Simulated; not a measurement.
**AlBH (quartet): correlated methods under varied settings at distance B1–H3 = 1.604 Å**

What do other methods and options give for AlBH (quartet) at this geometry, and how long do they take?

Computed with an electronic-structure code, Gaussian basis. Level: the settings change from run to run.

21 further runs of the same task are left out: 1 for a mislabelled method, 10 that didn't finish, 10 set aside as unsound or not needed.

## 1. The system

The geometry derives from a PBE0/def2-TZVP stationary point (not a proven minimum). One bond is set to the value named and the two fragments are kept rigid.

3 atoms, charge 0, spin multiplicity 4.

Atoms are counted from 1 here; the program's logs count them from 0.

Bond lengths: B1–Al2 1.941 Å.

## 2. MP2 on UHF/6-31G

File in.yaml:

```yaml
crystal:
  periodic: [false, false, false]
  atoms:
    - {symbol: B, position_ang: [0.000000, 0.000000, 0.112267]}
    - {symbol: Al, position_ang: [0.000000, 0.000000, -1.828533]}
    - {symbol: H, position_ang: [0.000000, 0.000000, 1.716267]}
basis:
  gaussian: {orbitals: 6-31G, fitting: {mean_field: def2-universal-jkfit}}
magnetization: {spin_polarized: true, initial_magnetization: 3}
correlation: {method: mp2, electrons: valence}
scf: {lower_state_search: light}
```

Run with:

```bash
> dft run in.yaml --threads 1 --pin off --events-out ev --progress --plain --max-ram 2393MiB
```

What it wrote:

```text
Functional definition: HF
  name "HF"
  cite "Fock, Z. Phys. 61, 126 (1930) doi:10.1007/BF01340294"
  parent pbe
  exchange = exact_x
  correlation = 0
221 factors; integrals over basis functions are off by at most 1.1e-1 eV
mean field evaluation 1: about -7263.6883 eV, gradient 6.4e0 eV
mean field evaluation 2: about -7264.4485 eV, gradient 3.3e0 eV
mean field evaluation 4: about -7264.8551 eV, gradient 1.1e0 eV
mean field evaluation 8: about -7264.9665 eV, gradient 5.1e-3 eV
mean field evaluation 16: about -7264.9354 eV, gradient 4.4e-1 eV
mean field -7264.96650007 eV, -266.9825945066 hartree, gradient 1.7e-6 eV, S^2 3.775146; 2 other end points of the search recorded, 0 dependent functions left out
6 core orbitals not correlated: weight in the atoms' cores, before any rotation towards them, 1.000 or more for the frozen orbitals, at most 0.000 for the correlated occupied ones
reference -7264.96650007 eV, -266.9825945066 hartree; 5, 2 occupied and 13, 16 virtual orbitals, 221 factors
second order -1.87058804 eV of doubles, -0.00000000 eV of singles
Total energy: -7266.83708811 eV, -267.0513373491 hartree
```

Run time: 0.12 s. Hardware: 1 thread of Arm Neoverse V1, shared host.

From the report: ⟨S²⟩ of the determinant 3.775 (pure quartet: 3.75).

## 3. BCCD on ROHF/6-31G

File in.yaml:

```yaml
crystal:
  periodic: [false, false, false]
  atoms:
    - {symbol: B, position_ang: [0.000000, 0.000000, 0.112267]}
    - {symbol: Al, position_ang: [0.000000, 0.000000, -1.828533]}
    - {symbol: H, position_ang: [0.000000, 0.000000, 1.716267]}
basis:
  gaussian: {orbitals: 6-31G}
magnetization: {spin_polarized: false, initial_magnetization: 3}
correlation: {method: bccd, electrons: valence}
scf: {lower_state_search: light}
```

The command is unchanged.

What it wrote, cut to the lines that bear on the results:

```text
Functional definition: HF
  name "HF"
  cite "Fock, Z. Phys. 61, 126 (1930) doi:10.1007/BF01340294"
  parent pbe
[...]
296 factors; integrals over basis functions are off by at most 2.9e-4 eV
[...]
mean field -7264.89561362 eV, -266.9799894775 hartree, gradient 1.6e-6 eV, S^2 3.750000; 3 other end points of the search recorded, 0 dependent functions left out
[...]
determinant -7264.89561362 eV, -266.9799894775 hartree, with singles and doubles -7267.50669897 eV, -267.0759450941 hartree
determinant -7262.56132118 eV, -266.8942058124 hartree, with singles and doubles -7264.56219817 eV, -266.9677366856 hartree
6 core orbitals not correlated: weight in the atoms' cores, before any rotation towards them, 1.000 or more for the frozen orbitals, at most 0.000 for the correlated occupied ones
reference -7264.89561362 eV, -266.9799894775 hartree; 5, 2 occupied and 13, 16 virtual orbitals, 296 factors
second order -1.89443477 eV of doubles, -0.02840584 eV of singles
cycle   1  -2.60835707 eV  change    2.7e-3 eV  update   8.6e-3
[...]
cycle  10  -2.60301485 eV  change    1.1e-6 eV  update   4.0e-6
Total energy: -7267.49862847 eV, -267.0756485087 hartree
```

Run time: 0.54 s. Hardware: 1 thread of Arm Neoverse V1, shared host.

From the report: correlation -2.6030 eV; largest double amplitude 0.10.

## 4. NEVPT2(5,6)/def2-SVP

Changes to in.yaml since step 3:

```diff
@@ -7,5 +7,5 @@
 basis:
-  gaussian: {orbitals: 6-31G}
+  gaussian: {orbitals: def2-SVP}
 magnetization: {spin_polarized: false, initial_magnetization: 3}
-correlation: {method: bccd, electrons: valence}
-scf: {lower_state_search: light}
+correlation: {method: sc_nevpt2, electrons: all, active_space: {window: {electrons: 5, orbitals: 6}}}
+output: {forces: true}
```

Same command.

What it wrote, cut to the lines that bear on the results:

```text
Functional definition: HF
  name "HF"
  cite "Fock, Z. Phys. 61, 126 (1930) doi:10.1007/BF01340294"
  parent pbe
[...]
357 factors; integrals over basis functions are off by at most 1.8e-3 eV
[...]
mean field -7263.04279285 eV, -266.9118995699 hartree, gradient 2.5e-6 eV, S^2 3.750000; 4 other end points of the search recorded, 0 dependent functions left out
reference -7263.04279285 eV, -266.9118995699 hartree; 11, 8 occupied and 26, 29 virtual orbitals, 357 factors
state -7263.84447386 eV, -266.9413608038 hartree
state -7263.84447386 eV, -266.9413608038 hartree; corrected -7266.27876578 eV, -267.0308193816 hartree
state -7263.79798995 eV, -266.9396525514 hartree
state -7263.79798995 eV, -266.9396525514 hartree; corrected -7266.33238426 eV, -267.0327898247 hartree
state -7263.79798995 eV, -266.9396525514 hartree; corrected -7266.33238426 eV, -267.0327898247 hartree
the orbitals are reached from a further start. From the first start the search ends at -7263.84446007 eV, -266.9413602968 hartree
[...]
WARN: the results are in doubt because another end's mean lies 0.046 eV lower, and its corrected mean 0.054 eV higher
Total energy: -7266.33238426 eV, -267.0327898247 hartree
Atom 0 at     0.000000     0.000000     0.112267 Å, force     0.000000     0.000000     4.537509 eV/Å
Atom 1 at     0.000000     0.000000    -1.828533 Å, force    -0.000000    -0.000000    -0.202175 eV/Å
Atom 2 at     0.000000     0.000000     1.716267 Å, force    -0.000000    -0.000000    -4.335334 eV/Å
Dipole moment:     0.000000    -0.000000    -0.472936 e Å
In doubt: another end's mean lies 0.046 eV lower, and its corrected mean 0.054 eV higher
```

It took 1.6 s on 1 thread of Arm Neoverse V1, shared host.

From the report: 24 determinants; active occupations 1.95, 1.01, 0.98, 0.98, 0.04, 0.04. Mind the lines of doubt at the end of the log.

## 5. CCSDT(Q)/B/6-31G

File in.yaml:

```yaml
crystal:
  periodic: [false, false, false]
  atoms:
    - {symbol: B, position_ang: [0.000000, 0.000000, 0.112267]}
    - {symbol: Al, position_ang: [0.000000, 0.000000, -1.828533]}
    - {symbol: H, position_ang: [0.000000, 0.000000, 1.716267]}
basis:
  gaussian: {orbitals: 6-31G}
magnetization: {spin_polarized: false, initial_magnetization: 3}
hamiltonian: {xc: {name: PBE0}}
correlation: {method: ccsdt_q_b, electrons: valence}
scf: {lower_state_search: light}
output: {forces: true}
```

The command is unchanged.

What it wrote, cut to the lines that bear on the results:

```text
Functional definition: PBE0
  name "PBE0"
  cite "Adamo & Barone, J. Chem. Phys. 110, 6158 (1999) doi:10.1063/1.478522"
  cite "Perdew, Burke & Ernzerhof, Phys. Rev. Lett. 77, 3865 (1996) doi:10.1103/PhysRevLett.77.3865"
  parent pbe
[...]
495 factors; integrals over basis functions are off by at most 1.8e-7 eV
[...]
mean field -7279.22027295 eV, -267.5064109982 hartree, gradient 3.8e-6 eV, S^2 3.750000; 0 other end points of the search recorded, 0 dependent functions left out
[...]
6 core orbitals not correlated: weight in the atoms' cores, before any rotation towards them, 1.000 or more for the frozen orbitals, at most 0.000 for the correlated occupied ones
reference -7264.68253191 eV, -266.9721588691 hartree; 5, 2 occupied and 13, 16 virtual orbitals, 495 factors
second order -2.08525516 eV of doubles, -0.13812581 eV of singles
cycle   1  -2.54352784 eV  change   -3.2e-1 eV  update   7.4e-2
[...]
cycle  17  -2.90228788 eV  change    8.7e-8 eV  update   5.0e-7
perturbative correction -0.00939269 eV, -0.0003451748 hartree
[...]
Total energy: -7267.59421248 eV, -267.0791611564 hartree
Atom 0 at     0.000000     0.000000     0.112267 Å, force     0.000000     0.000000     4.590539 eV/Å
Atom 1 at     0.000000     0.000000    -1.828533 Å, force     0.000000     0.000000    -1.036742 eV/Å
Atom 2 at     0.000000     0.000000     1.716267 Å, force     0.000000    -0.000000    -3.553796 eV/Å
Dipole moment:     0.000000    -0.000000    -0.376730 e Å
```

Run time: 9 s. Hardware: 1 thread of Arm Neoverse V1, shared host.

From the report: correlation -2.9117 eV; T1 0.021; largest double amplitude 0.11. The orbitals are Kohn-Sham ones, so correlation energy and T1 don't compare with those on Hartree-Fock orbitals.

## 6. CCSD on UHF/def2-mTZVP

File in.yaml:

```yaml
crystal:
  periodic: [false, false, false]
  atoms:
    - {symbol: B, position_ang: [0.000000, 0.000000, 0.112267]}
    - {symbol: Al, position_ang: [0.000000, 0.000000, -1.828533]}
    - {symbol: H, position_ang: [0.000000, 0.000000, 1.716267]}
basis:
  gaussian: {orbitals: def2-mTZVP}
magnetization: {spin_polarized: true, initial_magnetization: 3}
correlation: {method: ccsd, electrons: all}
accuracy: high
scf: {lower_state_search: off}
output: {forces: true}
```

Launched as before.

What it wrote, cut to the lines that bear on the results:

```text
Functional definition: HF
  name "HF"
  cite "Fock, Z. Phys. 61, 126 (1930) doi:10.1007/BF01340294"
  parent pbe
[...]
766 factors; integrals over basis functions are off by at most 3.8e-9 eV
[...]
mean field -7265.90763091 eV, -267.0171804268 hartree, gradient 1.7e-8 eV, S^2 3.769767; 0 other end points of the search recorded, 0 dependent functions left out
reference -7265.90763091 eV, -267.0171804268 hartree; 11, 8 occupied and 33, 36 virtual orbitals, 766 factors
second order -4.97959742 eV of doubles, -0.00000000 eV of singles
cycle   1  -5.40488157 eV  change   -4.3e-1 eV  update   7.6e-2
[...]
cycle  24  -5.72541845 eV  change   3.8e-10 eV  update   1.7e-9
[...]
Total energy: -7271.63304936 eV, -267.2275856739 hartree
Atom 0 at     0.000000     0.000000     0.112267 Å, force    -0.000000    -0.000000     3.848379 eV/Å
Atom 1 at     0.000000     0.000000    -1.828533 Å, force     0.000000     0.000000    -0.037193 eV/Å
Atom 2 at     0.000000     0.000000     1.716267 Å, force     0.000000     0.000000    -3.811186 eV/Å
Dipole moment:     0.000000     0.000000    -0.477671 e Å
Checks for a lower state left out: starts, cluster_reference, orbital_swaps, neighbouring_geometries, increment
```

Wall time 13 s (1 thread of Arm Neoverse V1, shared host).

From the report: ⟨S²⟩ of the determinant 3.770 (pure quartet: 3.75); correlation -5.7254 eV; T1 0.021; largest double amplitude 0.09.

## 7. All runs side by side

Where basis and cores are those of an earlier FCI/6-31G run (-7267.6386 eV), and the state is the same kind, the miss against it is given. † marks a result that the program doubts.

| level | correlated | functions | energy (eV) | from FCI (meV) | time |
| --- | --- | --- | --- | --- | --- |
| MP2 on UHF/6-31G | valence | 24 | -7266.8371 | 801.5 | 0.12 s |
| BCCD on ROHF/6-31G | valence | 24 | -7267.4986 | 140.0 | 0.54 s |
| NEVPT2(5,6)/def2-SVP † | all | 37 | -7266.3324 |  | 1.6 s |
| CCSDT(Q)/B/6-31G (on PBE0 orbitals) | valence | 24 | -7267.5942 | 44.4 | 9 s |
| CCSD on UHF/def2-mTZVP | all | 44 | -7271.6330 |  | 13 s |

## 8. What came out

| quantity | value |
| --- | --- |
| runs | 5 |
| quickest | MP2 on UHF/6-31G, 0.12 s |
| slowest | CCSD on UHF/def2-mTZVP, 13 s |

**Reading.** Total energies in different bases, with other cores or another treatment of relativity can't be set against each other. CCSD on UHF/def2-mTZVP took 104 times as long as MP2 on UHF/6-31G; the jobs differ in more than the method. Among the correlated runs with a miss given, it spans +44 to +802 meV. Cores frozen from Kohn-Sham orbitals shift the total energy.
